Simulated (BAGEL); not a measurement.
**C4H4S (thiophene) at B3LYP/6-31G(d) (density fitting with cc-pvqz-jkfit, spherical functions)**

Aim: the energy change on altering one bond length of C4H4S (thiophene) at B3LYP/6-31G* (density fitting with cc-pvqz-jkfit, spherical functions), from 2 runs. 

The calculation is run with BAGEL 1.2.2.

1 further run of the same task is left out (set aside as unsound or not needed). Runs told in other sessions of the task aren't counted.

**Experimental background.**

From NIST CCCBDB, for the gas: dipole moment 0.55 D.

The results are compared with them further down.

## Step 1: Starting point

C4H4S: 9 atoms, total charge 0, spin state singlet. SMILES: `c1ccsc1`. The coordinates come from a PBE0-D4/def2-TZVP relaxation.

Bond lengths: C1–C2 1.417 Å, C2–C3 1.364 Å, C3–S4 1.705 Å, C1–C5 1.364 Å, S4–C5 1.705 Å, C1–H6 1.082 Å, C2–H7 1.082 Å, C3–H8 1.079 Å, C5–H9 1.079 Å. Some angles: C1–C2–C3 112.4°, C2–C1–C5 112.4°, C2–C3–S4 111.4°, C3–S4–C5 92.3°, C1–C5–S4 111.4°, C1–C2–H7 124.1°, C3–C2–H7 123.4°, C2–C1–H6 124.2°, C5–C1–H6 123.4°, C2–C3–H8 128.2°.

## Step 2: The energy at B3LYP/6-31G(d) (density fitting with cc-pvqz-jkfit, spherical functions)

Input file input.json:

```json
{ "bagel" : [

{
  "title" : "molecule",
  "basis" : "6-31gs.json",
  "df_basis" : "cc-pvqz-jkfit",
  "angstrom" : "true",
  "geometry" : [
    { "atom" : "C", "xyz" : [    0.186540,    0.976610,    0.011980 ] },
    { "atom" : "C", "xyz" : [    0.967950,   -0.201570,    0.105640 ] },
    { "atom" : "C", "xyz" : [    0.212410,   -1.334510,    0.033830 ] },
    { "atom" : "S", "xyz" : [   -1.442710,   -0.968540,   -0.146990 ] },
    { "atom" : "C", "xyz" : [   -1.143300,    0.709570,   -0.128670 ] },
    { "atom" : "H", "xyz" : [    0.592310,    1.978910,    0.047300 ] },
    { "atom" : "H", "xyz" : [    2.043620,   -0.209320,    0.221250 ] },
    { "atom" : "H", "xyz" : [    0.542160,   -2.361140,    0.077720 ] },
    { "atom" : "H", "xyz" : [   -1.958980,    1.409980,   -0.222080 ] }
  ]
},
{
  "title" : "ks",
  "xc_func" : "b3lyp"
},
{
  "title" : "print",
  "file" : "orbitals.molden",
  "orbitals" : "true"
}

]}
```

The basis set 6-31G* is read from a file made from the Basis Set Exchange's data (not shown).

Run with:

```
$ BAGEL_NUM_THREADS=1 BAGEL input.json > input.out
```

Output:

```text
* using 1 threads per process

  ===============================================================
  ===============================================================

  *** Geometry ***

  { "atom" : "C", "xyz" : [      0.352510,      1.845525,      0.022639 ] },
  { "atom" : "C", "xyz" : [      1.829160,     -0.380912,      0.199631 ] },
  { "atom" : "C", "xyz" : [      0.401397,     -2.521858,      0.063929 ] },
  { "atom" : "S", "xyz" : [     -2.726327,     -1.830275,     -0.277771 ] },
  { "atom" : "C", "xyz" : [     -2.160524,      1.340893,     -0.243151 ] },
  { "atom" : "H", "xyz" : [      1.119304,      3.739598,      0.089384 ] },
  { "atom" : "H", "xyz" : [      3.861882,     -0.395557,      0.418102 ] },
  { "atom" : "H", "xyz" : [      1.024534,     -4.461908,      0.146870 ] },
  { "atom" : "H", "xyz" : [     -3.701936,      2.664476,     -0.419670 ] },

  Number of auxiliary basis functions:      776

  Since a DF basis is specified, we compute 2- and 3-index integrals:
    o Being stored without compression. Storage requirement is 0.042 GB

  Number of basis functions:       82
  Number of electrons      :       44

    * METHOD: MOLECULE                             0.81

  *** Kohn-Sham DFT ***

    * Removing 18543 points whose weight is below 1.00e-10
    * Grid points: 115611

  === Nuclear Repulsion ===
   203.8798328789

       - DIIS with orbital gradients will be used.

  === KS iteration (b3lyp / 6-31gs.json) ===
      0       -511.24509445          0.17046477           0.54
      1       -514.57744294          0.18750195           0.51
      2       -493.73324090          0.18543164           0.51
      3       -542.50786936          0.12460848           0.51
      4       -551.16879670          0.05331457           0.50
      5       -552.85981858          0.01791898           0.50
      6       -552.93979528          0.01121041           0.53
      7       -552.98658955          0.00443054           0.53
      8       -552.99552479          0.00037408           0.49
      9       -552.99562377          0.00008837           0.50
     10       -552.99563160          0.00003514           0.51
     11       -552.99563248          0.00000314           0.52
     12       -552.99563248          0.00000275           0.52
     13       -552.99563249          0.00000117           0.55
     14       -552.99563249          0.00000032           0.52
     15       -552.99563249          0.00000012           0.52
     16       -552.99563249          0.00000005           0.51
     17       -552.99563249          0.00000002           0.52
     18       -552.99563249          0.00000001           0.52
    * SCF iteration converged.

    * Permanent dipole moment:
           (   -0.182048,    -0.122223,    -0.018545) a.u.

    * METHOD: KS                                  10.52

    * METHOD: PRINT                                0.02

  ===============================================================
```

It took 12 s on 1 thread of Arm Neoverse V1, shared host; peak memory 0.47 GiB.

## Step 3: The distorted shape, same level

Input file dft.json:

```json
{ "bagel" : [

{
  "title" : "molecule",
  "basis" : "6-31gs.json",
  "df_basis" : "cc-pvqz-jkfit",
  "angstrom" : true,
  "geometry" : [
    { "atom" : "C", "xyz" : [   -0.300394,   -0.226174,   -0.030405 ] },
    { "atom" : "C", "xyz" : [    0.481016,   -1.404354,    0.063255 ] },
    { "atom" : "C", "xyz" : [   -0.274524,   -2.537294,   -0.008555 ] },
    { "atom" : "S", "xyz" : [   -1.929644,   -2.171324,   -0.189375 ] },
    { "atom" : "C", "xyz" : [   -1.630234,   -0.493214,   -0.171055 ] },
    { "atom" : "H", "xyz" : [    0.592310,    1.978910,    0.047300 ] },
    { "atom" : "H", "xyz" : [    1.556686,   -1.412104,    0.178865 ] },
    { "atom" : "H", "xyz" : [    0.055226,   -3.563924,    0.035335 ] },
    { "atom" : "H", "xyz" : [   -2.445914,    0.207196,   -0.264465 ] }
  ]
},
{
  "title" : "ks",
  "xc_func" : "b3lyp",
  "charge" : 0
},
{
  "title" : "print",
  "file" : "orbitals.molden",
  "orbitals" : true
}

]}
```

The basis set 6-31G* is read from a file made from the Basis Set Exchange's data (not shown).

Run with:

```
$ BAGEL_NUM_THREADS=1 BAGEL dft.json > dft.out
```

Output:

```text
* using 1 threads per process

  ===============================================================
  ===============================================================

  *** Geometry ***

  { "atom" : "C", "xyz" : [     -0.567662,     -0.427407,     -0.057457 ] },
  { "atom" : "C", "xyz" : [      0.908989,     -2.653844,      0.119535 ] },
  { "atom" : "C", "xyz" : [     -0.518775,     -4.794791,     -0.016167 ] },
  { "atom" : "S", "xyz" : [     -3.646499,     -4.103208,     -0.357867 ] },
  { "atom" : "C", "xyz" : [     -3.080696,     -0.932039,     -0.323247 ] },
  { "atom" : "H", "xyz" : [      1.119304,      3.739598,      0.089384 ] },
  { "atom" : "H", "xyz" : [      2.941710,     -2.668490,      0.338006 ] },
  { "atom" : "H", "xyz" : [      0.104362,     -6.734840,      0.066773 ] },
  { "atom" : "H", "xyz" : [     -4.622108,      0.391544,     -0.499766 ] },

  Number of auxiliary basis functions:      776

  Since a DF basis is specified, we compute 2- and 3-index integrals:
    o Being stored without compression. Storage requirement is 0.042 GB

  Number of basis functions:       82
  Number of electrons      :       44

    * METHOD: MOLECULE                             0.76

  *** Kohn-Sham DFT ***

    * Removing 17462 points whose weight is below 1.00e-10
    * Grid points: 116692

  === Nuclear Repulsion ===
   200.2537134602

       - DIIS with orbital gradients will be used.

  === KS iteration (b3lyp / 6-31gs.json) ===
      0       -509.59147724          0.16778358           0.52
      1       -410.12498828          0.22669883           0.51
      2       -481.95653732          0.13232468           0.51
      3       -527.47406118          0.15835993           0.52
      4       -542.99258286          0.10765497           0.51
      5       -542.98617975          0.12168762           0.52
      6       -543.45954521          0.11803189           0.50
      7       -538.61120387          0.13665230           0.50
      8       -492.04965428          0.18896418           0.50
      9       -551.04893504          0.04987238           0.50
     10       -551.01819699          0.05017723           0.55
     11       -552.48168419          0.02471129           0.51
     12       -552.70004548          0.01113224           0.50
     13       -552.75007566          0.00884056           0.51
     14       -552.79551781          0.00475513           0.52
     15       -552.80772954          0.00119532           0.51
     16       -552.80908559          0.00033740           0.50
     17       -552.80913768          0.00023798           0.51
     18       -552.80916297          0.00008469           0.50
     19       -552.80916520          0.00006020           0.50
     20       -552.80916694          0.00000680           0.50
     21       -552.80916695          0.00000608           0.50
     22       -552.80916697          0.00000197           0.51
     23       -552.80916697          0.00000055           0.52
     24       -552.80916697          0.00000035           0.51
     25       -552.80916697          0.00000022           0.52
     26       -552.80916697          0.00000006           0.54
     27       -552.80916697          0.00000017           0.51
     28       -552.80916697          0.00000001           0.51
    * SCF iteration converged.

    * Permanent dipole moment:
           (    0.063148,     0.458816,     0.002999) a.u.

    * METHOD: KS                                  15.50

    * METHOD: PRINT                                0.02

  ===============================================================
```

Wall time 17 s (1 thread of Arm Neoverse V1, shared host); peak memory 0.47 GiB.

## Step 4: Summary of results

Level: B3LYP/6-31G* (density fitting with cc-pvqz-jkfit, spherical functions).

```
                                                         quantity          value
                                        first shape: total energy  -552.99563 Eh
                                       first shape: dipole moment         0.56 D
                                         first shape: HOMO energy       -6.34 eV
                                         first shape: LUMO energy       -0.11 eV
                                       first shape: HOMO–LUMO gap        6.23 eV
                                    distorted shape: total energy  -552.80917 Eh
                                   distorted shape: dipole moment         1.18 D
                                     distorted shape: HOMO energy       -6.70 eV
                                     distorted shape: LUMO energy       -3.49 eV
                                   distorted shape: HOMO–LUMO gap        3.21 eV
energy change with the C1–H6 bond stretched from 1.082 to 2.380 Å       5.074 eV
```

What this shows: One bond (distorted shape) is far stretched, which a spin-restricted single reference describes badly; a broken-symmetry solution may lie lower. With the C1–H6 bond stretched from 1.082 to 2.380 Å the energy rises by 5.07 eV (490 kJ/mol). The first shape isn't relaxed at this level, so the change isn't measured from a minimum. A restricted reference can't describe the breaking bond well at this length. The measured dipole moment is 0.55 D (NIST CCCBDB); the computed value is within 0.01 D.
